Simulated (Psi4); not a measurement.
# MgH (SMILES [MgH]), step by step

We compute a structure relaxation (UHF/def2-SVP), then the harmonic vibrations, then a single-point energy (UCCSD(T)/cc-pVDZ) of MgH. 

Program for the calculation: Psi4 1.11.

**Measured values to compare with.**

Huber and Herzberg, Constants of Diatomic Molecules quotes, for the gas: bond length 1.7297 Å; harmonic wavenumber 1495.2 cm⁻¹.

The runs below are set against these values where they give the same quantity.

## 1. The structure to begin with

MgH has 2 atoms, charge 0, and is taken as a doublet. SMILES: `[MgH]`. All atoms were displaced at random from a relaxed shape. The run starts from this shape.

Bond lengths: Mg1–H2 1.678 Å.

## 2. A structure relaxation at UHF/def2-SVP (density fitting) (run 1)

Input file input.inp:

```
memory 1600 mb

molecule m {
  0 2
  Mg
  H 1 1.678427
  symmetry c1
}

set globals {
  reference uhf
  geom_maxiter 60
}

e = optimize("scf/def2-SVP")
```

On the command line:

```sh
$ psi4 input.inp input.out -n 1
```

input.out, cut to the lines that bear on the results:

```text
[...]
  Running in c1 symmetry.
[...]
  Nuclear repulsion =    3.783379633454419
[...]
  Multiplicity = 2
[...]
  Nalpha       = 7
  Nbeta        = 6
[...]
    Number of basis functions: 23
[...]
   @DF-UHF iter   1:  -200.06453834516333   -4.06396e-01   3.34197e-03 DIIS/ADIIS
[...]
   @DF-UHF iter   6:  -200.07657670282435   -2.61480e-12   8.70419e-09 DIIS
[...]
   @S^2 Observed:                7.593973452E-01
[...]
    Orbital Energies [Eh]
    ---------------------
    Alpha Occupied:
       1A    -49.052307     2A     -3.796050     3A     -2.314117
       4A     -2.313000     5A     -2.313000     6A     -0.415996
       7A     -0.258953
    Alpha Virtual:
       8A      0.038291     9A      0.038291    10A      0.111521
      11A      0.150123    12A      0.249232    13A      0.249232
      14A      0.253349    15A      0.253349    16A      0.295948
      17A      0.399144    18A      0.399144    19A      0.482244
      20A      0.863238    21A      1.814154    22A      1.814154
      23A      2.042975
[...]
  @DF-UHF Final Energy:  -200.07657670282435
   => Energetics <=
    Nuclear Repulsion Energy =              3.6582590227666927
    One-Electron Energy =                -286.8751999309785674
    Two-Electron Energy =                  83.1403642053875416
    Total Energy =                       -200.0765767028243545
  UHF NO Occupations:
  HONO-2 :    5  A 1.9999971
  HONO-1 :    6  A 1.9952972
  HONO-0 :    7  A 1.0000000
  LUNO+0 :    8  A 0.0047028
  LUNO+1 :    9  A 0.0000029
[...]
 Multipole Moments:
 ------------------------------------------------------------------------------------
     Multipole            Electronic (a.u.)      Nuclear  (a.u.)        Total (a.u.)
 ------------------------------------------------------------------------------------
 L = 1.  Multiply by 2.5417464519 to convert [e a0] to [Debye]
 Dipole X            :         -0.0000000            0.0000000           -0.0000000
 Dipole Y            :         -0.0000000            0.0000000           -0.0000000
 Dipole Z            :         -2.1281302            1.5606814           -0.5674488
 Magnitude           :                                                    0.5674488
[...]
  -Total Gradient:
     Atom            X                  Y                   Z
    ------   -----------------  -----------------  -----------------
       1       -0.000000000000    -0.000000000000     0.000013679217
       2        0.000000000000     0.000000000000    -0.000013679217
[...]
    Final optimized geometry and variables:
    Molecular point group: c1
    Full point group: C_inf_v
    Geometry (in Angstrom), charge = 0, multiplicity = 2:
    MG
    H             1    1.735833
    Psi4 run time: 0:00:01.14
[...]
```

Standard output:

```text
Optimizer: Optimization complete!
```

Run time: 1.9 s. Hardware: 1 thread of Intel Xeon 6975P-C (Granite Rapids), shared host; peak memory 0.21 GiB.

The path in brief:

```
step  energy from the first frame kept (eV)  largest force (eV/Å)
   0                                 0.0000                0.5308
   1                                -0.0144                0.0673
   2                                -0.0147                0.0068
   3                                -0.0147                0.0007
```

After the run. Bond lengths: Mg1–H2 1.736 Å.

## 3. Vibrational wavenumbers at UHF/def2-SVP (density fitting) (run 2)

Input file hmg.inp:

```
memory 1600 MB

molecule molecule1 {
  0 2
  Mg    -1.34419432     0.51596515    -0.71393853
  H      1.41370600    -0.42712346     0.79092030
  units bohr
}

set globals {
  basis def2-SVP
  reference uhf
  t 298.15
  rotational_symmetry_number 1
}

freq('hf')
print_variables()
```

On the command line:

```sh
$ psi4 hmg.inp hmg.out -n 1
```

hmg.out, cut to the lines that bear on the results:

```text
[...]
  Running in c2v symmetry.
[...]
  Nuclear repulsion =    3.658259397368967
[...]
  Multiplicity = 2
[...]
  Nalpha       = 7
  Nbeta        = 6
[...]
    Number of basis functions: 23
[...]
   @DF-UHF iter   1:  -200.06452724429218   -4.13163e-01   5.52868e-03 ADIIS/DIIS
[...]
  -Total Gradient:
     Atom            X                  Y                   Z
    ------   -----------------  -----------------  -----------------
       1        0.000000000000     0.000000000000     0.000013712328
       2       -0.000000000000    -0.000000000000    -0.000013712328
[...]
   @DF-UHF iter  11:  -200.07657670281918   -1.08002e-12   6.38700e-09 DIIS
[...]
   @S^2 Observed:                7.593973469E-01
[...]
  @DF-UHF Final Energy:  -200.07657670281918
   => Energetics <=
    Nuclear Repulsion Energy =              3.6582593973689668
    One-Electron Energy =                -286.8751999170864337
    Two-Electron Energy =                  83.1403638168982866
    Total Energy =                       -200.0765767028191817
  UHF NO Occupations:
  HONO-2 :    1 B1 1.9999971
  HONO-1 :    4 A1 1.9952972
  HONO-0 :    5 A1 1.0000000
  LUNO+0 :    6 A1 0.0047028
  LUNO+1 :    2 B2 0.0000029
[...]
 Multipole Moments:
 ------------------------------------------------------------------------------------
     Multipole            Electronic (a.u.)      Nuclear  (a.u.)        Total (a.u.)
 ------------------------------------------------------------------------------------
 L = 1.  Multiply by 2.5417464519 to convert [e a0] to [Debye]
 Dipole X            :          0.0000000            0.0000000            0.0000000
 Dipole Y            :          0.0000000            0.0000000            0.0000000
 Dipole Z            :         -2.1281300            1.5606813           -0.5674487
 Magnitude           :                                                    0.5674487
[...]
  ==> Harmonic Vibrational Analysis <==
[...]
  Freq [cm^-1]                1525.8985
[...]
  Total E_0, Enthalpy at 0 [K]                                                         -200.07310045 [Eh]
[...]
  Total H, Enthalpy at  298.15 [K]                                                     -200.06979139 [Eh]
[...]
  Total G, Gibbs energy at  298.15 [K]                                                 -200.09168143 [Eh]
[...]
```

Wall time 1.4 s (1 thread of Intel Xeon 6975P-C (Granite Rapids), shared host); peak memory 0.22 GiB.

## 4. The energy at UCCSD(T)/cc-pVDZ (run 3)

Input file hmg.xyz:

```xyz
2
HMg
Mg    -0.711317     0.273037    -0.377800
H      0.748101    -0.226024     0.418537
```

Input file hmg.py:

```python
import psi4

psi4.set_memory('1600 MB')
psi4.set_num_threads(1)
psi4.core.set_output_file('hmg.out', False)

with open('hmg.xyz') as f:
    atoms = ''.join(f.readlines()[2:])
mol = psi4.geometry('0 2\n' + atoms + '')

psi4.set_options(dict(basis='cc-pVDZ', reference='uhf', scf_type='pk', freeze_core='true'))

e_tot = psi4.energy("ccsd(t)")
print(f'total energy {e_tot:.8f} hartree = {e_tot * 27.211386:.5f} eV')
```

On the command line:

```sh
$ python hmg.py
```

hmg.out, cut to the lines that bear on the results:

```text
[...]
  Running in c2v symmetry.
[...]
  Nuclear repulsion =    3.658259393172517
[...]
  Multiplicity = 2
[...]
  Nalpha       = 7
  Nbeta        = 6
[...]
    Number of basis functions: 23
[...]
   @UHF iter   1:  -200.13678016315774   -4.09143e-01   5.69493e-03 ADIIS/DIIS
[...]
   @UHF iter  11:  -200.14901057613628   -1.13687e-12   6.57204e-09 DIIS
[...]
   @S^2 Observed:                7.603430826E-01
[...]
    Orbital Energies [Eh]
    ---------------------
    Alpha Occupied:
       1A1   -49.047150     2A1    -3.786660     3A1    -2.302757
       1B2    -2.302654     1B1    -2.302654     4A1    -0.416322
       5A1    -0.259163
    Alpha Virtual:
       2B2     0.032718     2B1     0.032718     6A1     0.118114
       7A1     0.170907     3B2     0.263403     3B1     0.263403
       8A1     0.286667     4B1     0.441251     4B2     0.441251
       1A2     0.447244     9A1     0.447244    10A1     0.551875
      11A1     0.927114     5B2     1.686856     5B1     1.686856
      12A1     2.014487
[...]
  @UHF Final Energy:  -200.14901057613628
   => Energetics <=
    Nuclear Repulsion Energy =              3.6582593931725174
    One-Electron Energy =                -287.1118699177914095
    Two-Electron Energy =                  83.3045999484826609
    Total Energy =                       -200.1490105761362486
  UHF NO Occupations:
  HONO-2 :    1 B2 1.9999964
  HONO-1 :    4 A1 1.9948238
  HONO-0 :    5 A1 1.0000000
  LUNO+0 :    6 A1 0.0051762
  LUNO+1 :    2 B2 0.0000036
[...]
 Multipole Moments:
 ------------------------------------------------------------------------------------
     Multipole            Electronic (a.u.)      Nuclear  (a.u.)        Total (a.u.)
 ------------------------------------------------------------------------------------
 L = 1.  Multiply by 2.5417464519 to convert [e a0] to [Debye]
 Dipole X            :          0.0000000            0.0000000            0.0000000
 Dipole Y            :          0.0000000           -0.0000000           -0.0000000
 Dipole Z            :         -2.1014735            1.5606813           -0.5407922
 Magnitude           :                                                    0.5407922
[...]
      * MP2 total energy                      = -200.174265380463567
[...]
      * CCSD total energy                     = -200.184373049971299
[...]
      * CCSD(T) total energy                     = -200.184765364168982
```

The script printed:

```text
total energy -200.18476536 hartree = -5447.30492 eV
```

Wall time 1.6 s (1 thread of Intel Xeon 6975P-C (Granite Rapids), shared host); peak memory 0.31 GiB.

## 5. What came out

| quantity | value |
| --- | --- |
| run 1, UHF/def2-SVP: total energy at the end | -200.07658 Eh |
| run 1, UHF/def2-SVP: dipole moment | 1.44 D |
| run 1, UHF/def2-SVP: HOMO energy (highest over α and β) | -7.05 eV |
| run 1, UHF/def2-SVP: LUMO energy (lowest over α and β) | 0.63 eV |
| run 1, UHF/def2-SVP: bond length | 1.736 Å |
| run 1, UHF/def2-SVP: ⟨S²⟩ | 0.759 |
| run 2, UHF/def2-SVP: harmonic wavenumber | 1526 cm⁻¹ |
| run 2, UHF/def2-SVP: zero-point energy | 9.1 kJ/mol |
| run 2, UHF/def2-SVP: ideal-gas entropy at 298.15 K (symmetry number 1 as used) | 46.1 cal/(mol K) |
| run 3, UCCSD(T)/cc-pVDZ: total energy | -200.18477 Eh |
| run 3, UCCSD(T)/cc-pVDZ: HOMO energy (Hartree–Fock orbitals) (highest over α and β) | -7.05 eV |
| run 3, UCCSD(T)/cc-pVDZ: LUMO energy (Hartree–Fock orbitals) (lowest over α and β) | 0.68 eV |
| run 3, UCCSD(T)/cc-pVDZ: correlation energy (5 core orbitals frozen) | -35.8 mEh |
| run 3, UCCSD(T)/cc-pVDZ: (T) correction | -0.39 mEh |
| run 3, UCCSD(T)/cc-pVDZ: ⟨S²⟩ of the reference determinant | 0.760 |
| run 3, UCCSD(T)/cc-pVDZ: T1 diagnostic | 0.028 |

In words: The optimisation (run 1, UHF/def2-SVP) took 4 steps and changed the energy by -0.015 eV. The one mode (run 2, UHF/def2-SVP) is real, so the shape is a minimum at this level. At UHF/def2-SVP: The measured harmonic wavenumber is 1495 cm⁻¹ (Huber and Herzberg, Constants of Diatomic Molecules); the computed value is 31 cm⁻¹ (2.1 %) too high. The triples (run 3, UCCSD(T)/cc-pVDZ) make up 1.1 % of the correlation energy.
